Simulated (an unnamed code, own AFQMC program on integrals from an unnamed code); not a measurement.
**Na2− (doublet): quantum Monte Carlo beside coupled cluster, aug-cc-pVDZ**

Aim: compute Na2− (doublet) with auxiliary-field quantum Monte Carlo on the same integrals as coupled cluster, and set the energies side by side.

The runs use the unnamed code, Gaussian basis, and an in-house AFQMC program on its integrals; all values are calculated; aug-cc-pVDZ, frozen cores.

The runs, in order: Full CI; PBE (unrestricted); r2SCAN (unrestricted); PBE0 (unrestricted); B3LYP (unrestricted); wB97M-V (unrestricted); B2PLYP (unrestricted); CCSD(T) on UHF; Full CI; Full CI (quartet); CCSD(T) on UHF; CCSD(T) on UHF; Phaseless AFQMC, CISD trial on UHF; Phaseless AFQMC, single-determinant trial on UHF; Free-projection AFQMC, CISD trial on UHF; CCSD(T) on ROHF; Full CI; Phaseless AFQMC, CISD trial on ROHF; Phaseless AFQMC, single-determinant trial on ROHF; Free-projection AFQMC, CISD trial on ROHF.

## 1. The system

The geometry is a PBE0/def2-TZVPD stationary point (not a proven minimum).

2 atoms, charge -1, spin multiplicity 2.

Atoms are counted from 1 here; the program's logs count them from 0.

No contacts short enough for the rule that draws bonds.

As a file:

```
Na    0.0000    0.0000    0.0000
Na    0.0000    0.0000    3.5388
```

## 2. Full CI

File in.yaml:

```yaml
crystal:
  periodic: [false, false, false]
  atoms:
    - {symbol: Na, position_ang: [0.000000, 0.000000, 0.000000]}
    - {symbol: Na, position_ang: [0.000000, 0.000000, 3.538800]}
basis:
  gaussian: {orbitals: aug-cc-pVDZ}
total_charge: -1
magnetization: {spin_polarized: false, initial_magnetization: 1}
correlation: {method: fci, electrons: outside_noble_gas}
```

Run with:

```
$ dft run in.yaml --threads 1 --pin off --events-out ev --progress --plain --max-ram 1843MiB
```

Output (excerpt; [...] marks lines left out):

```text
Functional definition: HF
  name "HF"
  cite "Fock, Z. Phys. 61, 126 (1930) doi:10.1007/BF01340294"
  parent pbe
[...]
897 factors; integrals over basis functions are off by at most 1.2e-7 eV
[...]
mean field -8808.63681903 eV, -323.7114323907 hartree, gradient 3.7e-6 eV, S^2 0.750000; 24 other end points of the search recorded, 0 dependent functions left out
[...]
determinant -8808.60356556 eV, -323.7102103484 hartree, with singles and doubles -8809.60618165 eV, -323.7470558102 hartree
determinant -8808.11814120 eV, -323.6923713323 hartree, with singles and doubles -8808.93591739 eV, -323.7224240530 hartree
determinant -8808.11117146 eV, -323.6921151991 hartree, with singles and doubles -8808.98067042 eV, -323.7240686963 hartree
determinant -8807.92927987 eV, -323.6854308063 hartree, with singles and doubles -8808.70249708 eV, -323.7138460147 hartree
10 core orbitals not correlated: weight in the atoms' cores, before any rotation towards them, 1.000 or more for the frozen orbitals, at most 0.000 for the correlated occupied ones
reference -8808.60356556 eV, -323.7102103484 hartree; 2, 1 occupied and 42, 43 virtual orbitals, 897 factors
state -8809.63419375 eV, -323.7480852356 hartree
Total energy: -8809.63419375 eV, -323.7480852356 hartree
```

Wall time 11 s (1 thread of Arm Neoverse V1, shared host).

From the report: 5,620 determinants, symmetry B1u.

## 3. PBE (unrestricted)

in.yaml: that of step 2 with these lines changed.

```diff
@@ -8,3 +8,4 @@
 total_charge: -1
-magnetization: {spin_polarized: false, initial_magnetization: 1}
-correlation: {method: fci, electrons: outside_noble_gas}
+magnetization: {spin_polarized: true, initial_magnetization: 1}
+hamiltonian: {xc: {name: PBE}}
+output: {orbitals: {seedname: orbitals}}
```

Same command.

Output:

```text
Functional definition: PBE
  name "PBE"
  cite "Perdew, Burke & Ernzerhof, Phys. Rev. Lett. 77, 3865 (1996) doi:10.1103/PhysRevLett.77.3865"
  parent pbe
  parameter kappa = 0.804
  parameter beta = 0.06672455060314922
  exchange = pbe_x(kappa = kappa, mu = beta*pi^2/3)
  correlation = pbe_c(beta = beta)
614 factors; their error is unknown
mean field evaluation 1: about -8826.5039 eV, gradient 1.2e0 eV
mean field evaluation 2: about -8826.5308 eV, gradient 8.3e-1 eV
mean field evaluation 4: about -8826.5614 eV, gradient 6.8e-2 eV
mean field evaluation 8: about -8826.4769 eV, gradient 2.3e-3 eV
mean field evaluation 16: about -8826.4769 eV, gradient 1.5e-5 eV
mean field evaluation 32: about -8825.7919 eV, gradient 1.2e0 eV
mean field evaluation 64: about -8825.7853 eV, gradient 5.7e-1 eV
mean field evaluation 96: about -8824.2467 eV, gradient 3.2e0 eV
mean field -8826.47685387 eV, -324.3670415787 hartree, gradient 6.1e-6 eV, S^2 0.786242; 18 other end points of the search recorded, 0 dependent functions left out
reference -8826.47690478 eV, -324.3670434497 hartree; 12, 11 occupied and 42, 43 virtual orbitals, 614 factors
Total energy: -8826.47690478 eV, -324.3670434497 hartree
```

Wall time 19 s (1 thread of Arm Neoverse V1, shared host).

From the report: ⟨S²⟩ of the determinant 0.786 (pure doublet: 0.75).

## 4. r2SCAN (unrestricted)

in.yaml: that of step 3 with these lines changed.

```diff
@@ -9,3 +9,2 @@
 magnetization: {spin_polarized: true, initial_magnetization: 1}
-hamiltonian: {xc: {name: PBE}}
-output: {orbitals: {seedname: orbitals}}
+hamiltonian: {xc: {name: r2SCAN}}
```

Launched as before.

Output (excerpt; [...] marks lines left out):

```text
Functional definition: r2SCAN
  name "r2SCAN"
  cite "Furness, Kaplan, Ning, Perdew & Sun, J. Phys. Chem. Lett. 11, 8208 (2020) doi:10.1021/acs.jpclett.0c02405"
  cite "Furness, Kaplan, Ning, Perdew & Sun, J. Phys. Chem. Lett. 11, 9248 (2020) doi:10.1021/acs.jpclett.0c03077"
  parent r2scan
[...]
614 factors; their error is unknown
[...]
mean field -8830.96220558 eV, -324.5318752138 hartree, gradient 1.7e-5 eV, S^2 0.832775; 15 other end points of the search recorded, 0 dependent functions left out
reference -8830.96251264 eV, -324.5318864982 hartree; 12, 11 occupied and 42, 43 virtual orbitals, 614 factors
Total energy: -8830.96251264 eV, -324.5318864982 hartree
```

It took 47 s on 1 thread of Arm Neoverse V1, shared host.

From the report: ⟨S²⟩ of the determinant 0.833 (pure doublet: 0.75).

## 5. PBE0 (unrestricted)

in.yaml: that of step 4 with these lines changed.

```diff
@@ -9,2 +9,3 @@
 magnetization: {spin_polarized: true, initial_magnetization: 1}
-hamiltonian: {xc: {name: r2SCAN}}
+hamiltonian: {xc: {name: PBE0}}
+output: {orbitals: {seedname: orbitals}}
```

Launched as before.

Output (excerpt; [...] marks lines left out):

```text
Functional definition: PBE0
  name "PBE0"
  cite "Adamo & Barone, J. Chem. Phys. 110, 6158 (1999) doi:10.1063/1.478522"
  cite "Perdew, Burke & Ernzerhof, Phys. Rev. Lett. 77, 3865 (1996) doi:10.1103/PhysRevLett.77.3865"
  parent pbe
[...]
506 factors; integrals over basis functions are off by at most 5.1e-4 eV
[...]
mean field -8827.25449816 eV, -324.3956194795 hartree, gradient 2.1e-5 eV, S^2 0.817893; 17 other end points of the search recorded, 0 dependent functions left out
reference -8827.25454004 eV, -324.3956210183 hartree; 12, 11 occupied and 42, 43 virtual orbitals, 506 factors
Total energy: -8827.25454004 eV, -324.3956210183 hartree
```

It took 25 s on 1 thread of Arm Neoverse V1, shared host.

From the report: ⟨S²⟩ of the determinant 0.818 (pure doublet: 0.75).

## 6. B3LYP (unrestricted)

in.yaml: that of step 5 with these lines changed.

```diff
@@ -9,3 +9,2 @@
 magnetization: {spin_polarized: true, initial_magnetization: 1}
-hamiltonian: {xc: {name: PBE0}}
-output: {orbitals: {seedname: orbitals}}
+hamiltonian: {xc: {name: B3LYP}}
```

The command is unchanged.

Output (excerpt; [...] marks lines left out):

```text
Functional definition: B3LYP
  name "B3LYP"
  cite "Stephens, Devlin, Chabalowski & Frisch, J. Phys. Chem. 98, 11623 (1994) doi:10.1021/j100096a001"
  cite "Becke, Phys. Rev. A 38, 3098 (1988) doi:10.1103/PhysRevA.38.3098"
  cite "Lee, Yang & Parr, Phys. Rev. B 37, 785 (1988) doi:10.1103/PhysRevB.37.785"
  cite "Vosko, Wilk & Nusair, Can. J. Phys. 58, 1200 (1980) doi:10.1139/p80-159"
[...]
506 factors; integrals over basis functions are off by at most 5.1e-4 eV
[...]
mean field -8833.53144514 eV, -324.6262930264 hartree, gradient 3.3e-5 eV, S^2 0.781085; 18 other end points of the search recorded, 0 dependent functions left out
reference -8833.53161827 eV, -324.6262993887 hartree; 12, 11 occupied and 42, 43 virtual orbitals, 506 factors
Total energy: -8833.53161827 eV, -324.6262993887 hartree
```

Wall time 23 s (1 thread of Arm Neoverse V1, shared host).

From the report: ⟨S²⟩ of the determinant 0.781 (pure doublet: 0.75).

## 7. wB97M-V (unrestricted)

in.yaml: that of step 6 with these lines changed.

```diff
@@ -9,2 +9,3 @@
 magnetization: {spin_polarized: true, initial_magnetization: 1}
-hamiltonian: {xc: {name: B3LYP}}
+hamiltonian: {xc: {name: wB97M-V}}
+output: {orbitals: {seedname: orbitals}}
```

Same command.

Output (excerpt; [...] marks lines left out):

```text
Functional definition: wB97M-V
  name "wB97M-V"
  cite "Mardirossian & Head-Gordon, J. Chem. Phys. 144, 214110 (2016) doi:10.1063/1.4952647"
  cite "Becke, J. Chem. Phys. 107, 8554 (1997) doi:10.1063/1.475007"
  cite "Vydrov & Van Voorhis, J. Chem. Phys. 133, 244103 (2010) doi:10.1063/1.3521275"
  # Of w^i u^j: cxij and so on, Table III.
[...]
  gx(w, u) = 1 - cx + cx01*u + cx10*w
  gss(w, u) = css00 + css04*u^4 + css10*w + css20*w^2 + css43*w^4*u^3
  gos(w, u) = cos00 + cos10*w + (cos20 + cos21*u)*w^2 + (cos60 + cos61*u)*w^6
[...]
      + integral(e_c_pw_mod_opposite_spin*gos(b97_w_opposite, b97_u_opposite)) + vv10(b, c)
506 factors; integrals over basis functions are off by at most 5.1e-4 eV
286 factors; integrals over basis functions are off by at most 2.4e-5 eV
[...]
mean field -8831.56062846 eV, -324.5538668491 hartree, gradient 2.2e-5 eV, S^2 0.758805; 5 other end points of the search recorded, 0 dependent functions left out
reference -8831.56030148 eV, -324.5538548329 hartree; 12, 11 occupied and 42, 43 virtual orbitals, 506 factors
Total energy: -8831.56030148 eV, -324.5538548329 hartree
```

Run time: 28 s. Hardware: 1 thread of Arm Neoverse V1, shared host; peak memory 0.33 GiB.

From the report: ⟨S²⟩ of the determinant 0.759 (pure doublet: 0.75).

## 8. B2PLYP (unrestricted)

in.yaml: that of step 7 with these lines changed.

```diff
@@ -9,3 +9,3 @@
 magnetization: {spin_polarized: true, initial_magnetization: 1}
-hamiltonian: {xc: {name: wB97M-V}}
-output: {orbitals: {seedname: orbitals}}
+hamiltonian: {xc: {name: B2PLYP}}
+correlation: {electrons: outside_noble_gas}
```

The command is unchanged.

Output (excerpt; [...] marks lines left out):

```text
Functional definition: B2PLYP
  name "B2PLYP"
  cite "Grimme, J. Chem. Phys. 124, 034108 (2006) doi:10.1063/1.2148954"
  cite "Becke, Phys. Rev. A 38, 3098 (1988) doi:10.1103/PhysRevA.38.3098"
  cite "Lee, Yang & Parr, Phys. Rev. B 37, 785 (1988) doi:10.1103/PhysRevB.37.785"
[...]
506 factors; integrals over basis functions are off by at most 5.1e-4 eV
[...]
mean field -8825.92886912 eV, -324.3469035105 hartree, gradient 4.1e-6 eV, S^2 0.854342; 16 other end points of the search recorded, 0 dependent functions left out
10 core orbitals not correlated: weight in the atoms' cores, before any rotation towards them, 1.000 or more for the frozen orbitals, at most 0.000 for the correlated occupied ones
reference -8825.92897508 eV, -324.3469074046 hartree; 2, 1 occupied and 42, 43 virtual orbitals, 506 factors
second order -0.71291066 eV of doubles, -0.00000000 eV of singles
Total energy: -8826.12146096 eV, -324.3539811302 hartree
```

Wall time 42 s (1 thread of Arm Neoverse V1, shared host).

From the report: ⟨S²⟩ of the determinant 0.854 (pure doublet: 0.75).

## 9. CCSD(T) on UHF

in.yaml: that of step 8 with these lines changed.

```diff
@@ -9,3 +9,2 @@
 magnetization: {spin_polarized: true, initial_magnetization: 1}
-hamiltonian: {xc: {name: B2PLYP}}
-correlation: {electrons: outside_noble_gas}
+correlation: {method: ccsd_t, electrons: outside_noble_gas, hamiltonian_folder: ham}
```

Same command.

Output (excerpt; [...] marks lines left out):

```text
Functional definition: HF
  name "HF"
  cite "Fock, Z. Phys. 61, 126 (1930) doi:10.1007/BF01340294"
  parent pbe
[...]
506 factors; integrals over basis functions are off by at most 5.1e-4 eV
[...]
mean field -8808.88420013 eV, -323.7205234787 hartree, gradient 2.6e-6 eV, S^2 1.158061; 41 other end points of the search recorded, 0 dependent functions left out
determinant -8808.88420013 eV, -323.7205234787 hartree, with singles and doubles -8809.59618669 eV, -323.7466885022 hartree
determinant -8808.62208083 eV, -323.7108907720 hartree, with singles and doubles -8809.47260479 eV, -323.7421469509 hartree
determinant -8808.60237933 eV, -323.7101667552 hartree, with singles and doubles -8809.53970064 eV, -323.7446126779 hartree
determinant -8808.12329207 eV, -323.6925606231 hartree, with singles and doubles -8808.99596785 eV, -323.7246308667 hartree
[...]
determinant -8808.07016682 eV, -323.6906083064 hartree, with singles and doubles -8808.85534988 eV, -323.7194632516 hartree
determinant -8808.88420013 eV, -323.7205234787 hartree, with singles and doubles -8809.59946354 eV, -323.7468089241 hartree
determinant -8808.62208083 eV, -323.7108907720 hartree, with singles and doubles -8809.54454238 eV, -323.7447906087 hartree
determinant -8808.60237933 eV, -323.7101667552 hartree, with singles and doubles -8809.56603895 eV, -323.7455805931 hartree
10 core orbitals not correlated: weight in the atoms' cores, before any rotation towards them, 1.000 or more for the frozen orbitals, at most 0.000 for the correlated occupied ones
reference -8808.88420013 eV, -323.7205234787 hartree; 2, 1 occupied and 42, 43 virtual orbitals, 506 factors
second order -0.33690160 eV of doubles, -0.00000000 eV of singles
cycle   1  -0.71526279 eV  change    6.1e-7 eV  update   3.5e-6
perturbative correction -0.01834369 eV, -0.0006741180 hartree
Total energy: -8809.61780661 eV, -323.7474830195 hartree
```

It took 17 s on 1 thread of Arm Neoverse V1, shared host.

From the report: ⟨S²⟩ of the determinant 1.158 (pure doublet: 0.75); correlation -0.7336 eV; T1 0.126; largest double amplitude 0.11.

This run also writes the integrals to the folder ham.

## 10. Full CI

File in.yaml:

```yaml
hamiltonian:
  integrals:
    folder: ../ham
correlation: {method: fci}
```

Launched as before.

Output:

```text
Functional definition: HF
  name "HF"
  cite "Fock, Z. Phys. 61, 126 (1930) doi:10.1007/BF01340294"
  parent pbe
  exchange = exact_x
  correlation = 0
reference -8808.88420013 eV, -323.7205234787 hartree; 2, 1 occupied and 42, 43 virtual orbitals, 506 factors
state -8809.63419008 eV, -323.7480851011 hartree
Total energy: -8809.63419008 eV, -323.7480851011 hartree
```

Wall time 3.9 s (1 thread of Arm Neoverse V1, shared host).

From the report: 5,620 determinants.

## 11. Full CI (quartet)

File in.yaml:

```yaml
crystal:
  periodic: [false, false, false]
  atoms:
    - {symbol: Na, position_ang: [0.000000, 0.000000, 0.000000]}
    - {symbol: Na, position_ang: [0.000000, 0.000000, 3.538800]}
basis:
  gaussian: {orbitals: aug-cc-pVDZ}
total_charge: -1
magnetization: {spin_polarized: false, initial_magnetization: 3}
correlation: {method: fci, electrons: outside_noble_gas}
```

Same command.

Output (excerpt; [...] marks lines left out):

```text
Functional definition: HF
  name "HF"
  cite "Fock, Z. Phys. 61, 126 (1930) doi:10.1007/BF01340294"
  parent pbe
[...]
897 factors; integrals over basis functions are off by at most 1.2e-7 eV
[...]
mean field -8808.26866729 eV, -323.6979030640 hartree, gradient 2.2e-6 eV, S^2 3.750000; 26 other end points of the search recorded, 0 dependent functions left out
[...]
determinant -8808.26043706 eV, -323.6976006086 hartree, with singles and doubles -8808.45831315 eV, -323.7048724207 hartree
determinant -8808.24972860 eV, -323.6972070800 hartree, with singles and doubles -8808.55402048 eV, -323.7083896002 hartree
determinant -8807.96660402 eV, -323.6868024436 hartree, with singles and doubles -8808.12013403 eV, -323.6924445672 hartree
determinant -8807.80157685 eV, -323.6807378068 hartree, with singles and doubles -8807.97699067 eV, -323.6871841458 hartree
[...]
determinant -8808.26043706 eV, -323.6976006086 hartree, with singles and doubles -8808.46456247 eV, -323.7051020791 hartree
determinant -8808.24972860 eV, -323.6972070800 hartree, with singles and doubles -8808.55500288 eV, -323.7084257028 hartree
determinant -8807.96660402 eV, -323.6868024436 hartree, with singles and doubles -8808.12531653 eV, -323.6926350207 hartree
[...]
10 core orbitals not correlated: weight in the atoms' cores, before any rotation towards them, 1.000 or more for the frozen orbitals, at most 0.000 for the correlated occupied ones
reference -8808.26043706 eV, -323.6976006086 hartree; 3, 0 occupied and 41, 44 virtual orbitals, 897 factors
state -8808.56733861 eV, -323.7088790325 hartree
10 core orbitals not correlated: weight in the atoms' cores, before any rotation towards them, 1.000 or more for the frozen orbitals, at most 0.000 for the correlated occupied ones
state -8808.56777450 eV, -323.7088950512 hartree
Total energy: -8808.56777450 eV, -323.7088950512 hartree
```

It took 20 s on 1 thread of Arm Neoverse V1, shared host.

From the report: 1,665 determinants, symmetry B2g.

## 12. CCSD(T) on UHF

File in.yaml:

```yaml
crystal:
  periodic: [false, false, false]
  atoms:
    - {symbol: Na, position_ang: [0.000000, 0.000000, 0.000000]}
    - {symbol: Na, position_ang: [0.000000, 0.000000, 3.538800]}
basis:
  gaussian: {orbitals: "def2-TZVPPD.json"}
total_charge: -1
magnetization: {spin_polarized: true, initial_magnetization: 1}
correlation: {method: ccsd_t, electrons: outside_noble_gas}
```

Same command.

Output (excerpt; [...] marks lines left out):

```text
Functional definition: HF
  name "HF"
  cite "Fock, Z. Phys. 61, 126 (1930) doi:10.1007/BF01340294"
  parent pbe
[...]
626 factors; integrals over basis functions are off by at most 4.8e-4 eV
[...]
mean field -8808.83010752 eV, -323.7185356118 hartree, gradient 8.6e-6 eV, S^2 1.157300; 31 other end points of the search recorded, 0 dependent functions left out
determinant -8808.83010752 eV, -323.7185356118 hartree, with singles and doubles -8809.54494243 eV, -323.7448053103 hartree
determinant -8808.55799810 eV, -323.7085357752 hartree, with singles and doubles -8809.43843897 eV, -323.7408913805 hartree
determinant -8808.54057969 eV, -323.7078956603 hartree, with singles and doubles -8809.48230180 eV, -323.7425033095 hartree
determinant -8807.93455350 eV, -323.6856246086 hartree, with singles and doubles -8808.82376073 eV, -323.7183023716 hartree
[...]
determinant -8807.32344040 eV, -323.6631666163 hartree, with singles and doubles -8807.70324213 eV, -323.6771240726 hartree
determinant -8808.83010752 eV, -323.7185356118 hartree, with singles and doubles -8809.54727588 eV, -323.7448910629 hartree
determinant -8808.55799810 eV, -323.7085357752 hartree, with singles and doubles -8809.48972101 eV, -323.7427759604 hartree
determinant -8808.54057969 eV, -323.7078956603 hartree, with singles and doubles -8809.51126585 eV, -323.7435677188 hartree
10 core orbitals not correlated: weight in the atoms' cores, before any rotation towards them, 1.000 or more for the frozen orbitals, at most 0.000 for the correlated occupied ones
reference -8808.83010752 eV, -323.7185356118 hartree; 2, 1 occupied and 58, 59 virtual orbitals, 626 factors
second order -0.33657277 eV of doubles, -0.00000000 eV of singles
cycle   1  -0.71716814 eV  change    2.2e-7 eV  update   2.8e-6
perturbative correction -0.01650362 eV, -0.0006064967 hartree
Total energy: -8809.56377928 eV, -323.7454975516 hartree
```

Run time: 26 s. Hardware: 1 thread of Arm Neoverse V1, shared host.

From the report: ⟨S²⟩ of the determinant 1.157 (pure doublet: 0.75); correlation -0.7337 eV; T1 0.124; largest double amplitude 0.12.

## 13. CCSD(T) on UHF

in.yaml: that of step 12 with these lines changed.

```diff
@@ -6,3 +6,3 @@
 basis:
-  gaussian: {orbitals: "def2-TZVPPD.json"}
+  gaussian: {orbitals: "def2-QZVPPD.json"}
 total_charge: -1
```

The command is unchanged.

Output (excerpt; [...] marks lines left out):

```text
Functional definition: HF
  name "HF"
  cite "Fock, Z. Phys. 61, 126 (1930) doi:10.1007/BF01340294"
  parent pbe
[...]
726 factors; integrals over basis functions are off by at most 9.4e-4 eV
[...]
mean field -8809.20771607 eV, -323.7324124701 hartree, gradient 5.5e-6 eV, S^2 1.162304; 29 other end points of the search recorded, 0 dependent functions left out
determinant -8809.20771607 eV, -323.7324124701 hartree, with singles and doubles -8809.94686544 eV, -323.7595757084 hartree
determinant -8808.93364893 eV, -323.7223406886 hartree, with singles and doubles -8809.83528618 eV, -323.7554752463 hartree
determinant -8808.91411973 eV, -323.7216230036 hartree, with singles and doubles -8809.89223385 eV, -323.7575680347 hartree
determinant -8808.24476347 eV, -323.6970246149 hartree, with singles and doubles -8809.20483848 eV, -323.7323067206 hartree
[...]
determinant -8807.01945497 eV, -323.6519953581 hartree, with singles and doubles -8807.49793605 eV, -323.6695792134 hartree
determinant -8809.20771607 eV, -323.7324124701 hartree, with singles and doubles -8809.93557513 eV, -323.7591607971 hartree
determinant -8808.93364893 eV, -323.7223406886 hartree, with singles and doubles -8809.87759433 eV, -323.7570300422 hartree
determinant -8808.91411973 eV, -323.7216230036 hartree, with singles and doubles -8809.90003378 eV, -323.7578546766 hartree
10 core orbitals not correlated: weight in the atoms' cores, before any rotation towards them, 1.000 or more for the frozen orbitals, at most 0.000 for the correlated occupied ones
reference -8809.20771607 eV, -323.7324124701 hartree; 2, 1 occupied and 104, 105 virtual orbitals, 726 factors
second order -0.36200164 eV of doubles, -0.00000000 eV of singles
cycle   1  -0.72785910 eV  change   -3.9e-8 eV  update   1.3e-6
perturbative correction -0.01898028 eV, -0.0006975123 hartree
Total energy: -8809.95455544 eV, -323.7598583108 hartree
```

Run time: 1.9 min. Hardware: 1 thread of Arm Neoverse V1, shared host; peak memory 0.78 GiB.

From the report: ⟨S²⟩ of the determinant 1.162 (pure doublet: 0.75); correlation -0.7468 eV; T1 0.126; largest double amplitude 0.09.

(Part 1 of 2 ends here.)
